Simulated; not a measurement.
# C6H7N: single points with varied inputs, part 2 of 2

Gaussian basis; the settings change from run to run. The steps go on from the part before.

## 9. B3LYP/def2-mTZVPP

This run has D3(BJ) dispersion.

in.yaml reads:

```yaml
crystal:
  periodic: [false, false, false]
  atoms:
    - {symbol: C, position_ang: [0.523989, -1.514194, 1.329696]}
    - {symbol: C, position_ang: [0.223325, -0.406922, 0.370099]}
    - {symbol: C, position_ang: [-1.072229, -0.130468, -0.052268]}
    - {symbol: C, position_ang: [-1.292633, 0.905686, -0.941057]}
    - {symbol: C, position_ang: [-0.203185, 1.640954, -1.385676]}
    - {symbol: N, position_ang: [1.041860, 1.397550, -0.998251]}
    - {symbol: C, position_ang: [1.234079, 0.398956, -0.144690]}
    - {symbol: H, position_ang: [0.205130, -2.480881, 0.930984]}
    - {symbol: H, position_ang: [0.003447, -1.366960, 2.279674]}
    - {symbol: H, position_ang: [1.593061, -1.573995, 1.539043]}
    - {symbol: H, position_ang: [-1.902757, -0.725406, 0.315298]}
    - {symbol: H, position_ang: [-2.291490, 1.143693, -1.287004]}
    - {symbol: H, position_ang: [-0.339895, 2.461961, -2.084149]}
    - {symbol: H, position_ang: [2.264398, 0.220726, 0.157002]}
basis:
  gaussian: {orbitals: def2-mTZVPP}
hamiltonian: {xc: {name: B3LYP}, dispersion: d3bj}
output: {forces: true}
```

The run is started by

```sh
> dft run in.yaml --threads 2 --pin off --events-out ev --progress --plain --max-ram 32768MiB --backend cpu
```

The log of the run:

```text
Functional definition: B3LYP
  name "B3LYP"
  cite "Stephens, Devlin, Chabalowski & Frisch, J. Phys. Chem. 98, 11623 (1994) doi:10.1021/j100096a001"
  cite "Becke, Phys. Rev. A 38, 3098 (1988) doi:10.1103/PhysRevA.38.3098"
  cite "Lee, Yang & Parr, Phys. Rev. B 37, 785 (1988) doi:10.1103/PhysRevB.37.785"
  cite "Vosko, Wilk & Nusair, Can. J. Phys. 58, 1200 (1980) doi:10.1139/p80-159"
  parameter a0 = 0.2
  parameter ax = 0.72
  parameter ac = 0.81
  exchange = (1 - a0 - ax)*slater_x + ax*b88_x + a0*exact_x
  correlation = (1 - ac)*vwn_rpa_c + ac*lyp_c
1602 factors; integrals over basis functions are off by at most 1.1e-3 eV
mean field evaluation 1: about -7816.6072 eV, gradient 7.0e1 eV
mean field evaluation 2: about -7811.2618 eV, gradient 8.4e1 eV
mean field evaluation 4: about -7828.2240 eV, gradient 7.5e0 eV
mean field evaluation 8: about -7828.6380 eV, gradient 6.3e-1 eV
mean field evaluation 16: about -7828.6389 eV, gradient 3.8e-4 eV
mean field -7828.63891959 eV, -287.6971738529 hartree, gradient 2.8e-5 eV, S^2 0.000000; 0 other end points of the search recorded, 0 dependent functions left out
the calculation of the forces begins
reference -7828.63919358 eV, -287.6971839218 hartree; 25, 25 occupied and 148, 148 virtual orbitals, 1602 factors
Total energy: -7829.25012747 eV, -287.7196353282 hartree
Atom 0 at     0.523989    -1.514194     1.329696 Å, force     0.030650    -0.160746     0.137435 eV/Å
Atom 1 at     0.223325    -0.406922     0.370099 Å, force    -0.005255     0.043000    -0.039417 eV/Å
Atom 2 at    -1.072229    -0.130468    -0.052268 Å, force    -0.185733    -0.130089     0.082876 eV/Å
Atom 3 at    -1.292633     0.905686    -0.941057 Å, force    -0.179559     0.041372    -0.062991 eV/Å
Atom 4 at    -0.203185     1.640954    -1.385676 Å, force    -0.176179     0.260291    -0.239056 eV/Å
Atom 5 at     1.041860     1.397550    -0.998251 Å, force     0.182038     0.129462    -0.081708 eV/Å
Atom 6 at     1.234079     0.398956    -0.144690 Å, force     0.320938    -0.154972     0.179557 eV/Å
Atom 7 at     0.205130    -2.480881     0.930984 Å, force     0.004517    -0.010693     0.002985 eV/Å
Atom 8 at     0.003447    -1.366960     2.279674 Å, force     0.002730    -0.004052     0.010767 eV/Å
Atom 9 at     1.593061    -1.573995     1.539043 Å, force     0.001142    -0.011247     0.009121 eV/Å
Atom 10 at    -1.902757    -0.725406     0.315298 Å, force     0.017024     0.012541    -0.008550 eV/Å
Atom 11 at    -2.291490     1.143693    -1.287004 Å, force     0.016034    -0.004144     0.005791 eV/Å
Atom 12 at    -0.339895     2.461961    -2.084149 Å, force     0.001171    -0.020330     0.016475 eV/Å
Atom 13 at     2.264398     0.220726     0.157002 Å, force    -0.029519     0.009608    -0.013283 eV/Å
Dipole moment:    -0.342505    -0.324289     0.216747 e Å
```

Wall time 7 s (2 threads of AMD EPYC 7R13, shared host).

Largest force 0.399 eV/Å, dipole 2.49 D.

## 10. HSE06/cc-pVTZ

in.yaml: that of step 9 with these lines changed.

```diff
@@ -18,4 +18,4 @@
 basis:
-  gaussian: {orbitals: def2-mTZVPP}
-hamiltonian: {xc: {name: B3LYP}, dispersion: d3bj}
+  gaussian: {orbitals: cc-pVTZ}
+hamiltonian: {xc: {name: HSE06}}
 output: {forces: true}
```

The run is started by

```sh
> dft run in.yaml --threads 2 --pin off --events-out ev --progress --plain --max-ram 32768MiB --backend cuda --devices 0, --max-vram 18GiB
```

The log of the run:

```text
Functional definition: HSE06
  name "HSE06"
  cite "Heyd, Scuseria & Ernzerhof, J. Chem. Phys. 118, 8207 (2003) doi:10.1063/1.1564060"
  cite "Krukau, Vydrov, Izmaylov & Scuseria, J. Chem. Phys. 125, 224106 (2006) doi:10.1063/1.2404663"
  cite "Heyd & Scuseria, J. Chem. Phys. 120, 7274 (2004) doi:10.1063/1.1668634"
  cite "Ernzerhof & Perdew, J. Chem. Phys. 109, 3313 (1998) doi:10.1063/1.476928"
  cite "Perdew, Burke & Ernzerhof, Phys. Rev. Lett. 77, 3865 (1996) doi:10.1103/PhysRevLett.77.3865"
  parent pbe
  parameter a = 0.25
  parameter omega = 0.11/bohr
  # The whole range is PBE's own exchange, as in plane waves. The composition of these papers is wPBEh.
  exchange = pbe_x - a*pbe_x_sr(omega) + a*exact_x_sr(omega)
  correlation = pbe_c
1636 factors; their error is unknown
129 factors; integrals over basis functions are off by at most 2.9e-7 eV
mean field evaluation 1: about -7809.0635 eV, gradient 6.4e1 eV
mean field evaluation 2: about -7806.2979 eV, gradient 7.1e1 eV
mean field evaluation 4: about -7818.7574 eV, gradient 5.3e0 eV
mean field evaluation 8: about -7818.8073 eV, gradient 2.1e-1 eV
mean field evaluation 16: about -7818.7969 eV, gradient 3.7e-4 eV
mean field -7818.79690469 eV, -287.3354864763 hartree, gradient 5.4e-5 eV, S^2 0.000000; 0 other end points of the search recorded, 0 dependent functions left out
the calculation of the forces begins
reference -7818.79694398 eV, -287.3354879205 hartree; 25, 25 occupied and 283, 283 virtual orbitals, 1636 factors
Total energy: -7818.79694398 eV, -287.3354879205 hartree
Atom 0 at     0.523989    -1.514194     1.329696 Å, force     0.011368    -0.021599     0.019607 eV/Å
Atom 1 at     0.223325    -0.406922     0.370099 Å, force     0.008064    -0.010673     0.006846 eV/Å
Atom 2 at    -1.072229    -0.130468    -0.052268 Å, force    -0.034423    -0.016457     0.011659 eV/Å
Atom 3 at    -1.292633     0.905686    -0.941057 Å, force    -0.034160     0.012409    -0.017355 eV/Å
Atom 4 at    -0.203185     1.640954    -1.385676 Å, force    -0.032209     0.017833    -0.017164 eV/Å
Atom 5 at     1.041860     1.397550    -0.998251 Å, force     0.060351     0.042966    -0.028516 eV/Å
Atom 6 at     1.234079     0.398956    -0.144690 Å, force     0.014555    -0.016145     0.019110 eV/Å
Atom 7 at     0.205130    -2.480881     0.930984 Å, force     0.003931     0.006028     0.011504 eV/Å
Atom 8 at     0.003447    -1.366960     2.279674 Å, force     0.006081    -0.009064    -0.007002 eV/Å
Atom 9 at     1.593061    -1.573995     1.539043 Å, force    -0.014050    -0.003921     0.000803 eV/Å
Atom 10 at    -1.902757    -0.725406     0.315298 Å, force     0.009661     0.009231    -0.006912 eV/Å
Atom 11 at    -2.291490     1.143693    -1.287004 Å, force     0.010608    -0.002571     0.003675 eV/Å
Atom 12 at    -0.339895     2.461961    -2.084149 Å, force     0.002188    -0.010778     0.008732 eV/Å
Atom 13 at     2.264398     0.220726     0.157002 Å, force    -0.011965     0.002740    -0.004986 eV/Å
Dipole moment:    -0.331547    -0.316387     0.211849 e Å
```

It took 17 s on 1 × H100 (card shared with other runs) with 2 threads of AMD EPYC 7R13, shared host; peak host memory 0.88 GiB.

Largest force 0.079 eV/Å, dipole 2.43 D.

## 11. All runs side by side

```
             level  charge  multiplicity               geometry  functions  energy (eV)     time
    SVWN5/def2-SVP       0             3                relaxed        133    -7745.808     24 s
PBE-QIDH/6-31++G**       0             1                relaxed        175    -7814.100     14 s
    wB97X-V/STO-3G       0             1                relaxed         42    -7727.926    4.3 s
 wB97X-V/def2-SVPD       1             2                relaxed        196    -7809.108  1.9 min
      RPBE/pcseg-2       0             1  relaxed, point charge        308    -7831.525    5.5 s
    PBE0/def2-SVPD       0             1                relaxed        196    -7811.754     16 s
      SPW92/STO-3G       1             2                relaxed         42    -7650.755    3.7 s
 B3LYP/def2-mTZVPP       0             1                relaxed        173    -7829.250      7 s
     HSE06/cc-pVTZ       0             1                relaxed        308    -7818.797     17 s
```

## 12. Outcome

What follows sums up all 2 parts.

| quantity | value |
| --- | --- |
| runs | 9 |
| quickest | SPW92/STO-3G, 3.7 s |
| slowest | wB97X-V/def2-SVPD, 1.9 min |
| spread of total energies, same state and geometry | 101.3 eV |
| dipole, same state and geometry | 2.43 to 2.65 D |

In words: wB97X-V/def2-SVPD took 31 times as long as SPW92/STO-3G. The jobs differ in tasks and options as well as level. The totals spread over 101 eV; they can't be compared across methods or bases. At the PBE0-D4/def2-TZVP geometry and in the same state, runs without warnings or point charges leave forces up to 0.40 eV/Å (B3LYP/def2-mTZVPP). At that geometry and state the dipole changes by 9 % between the lowest and highest value.
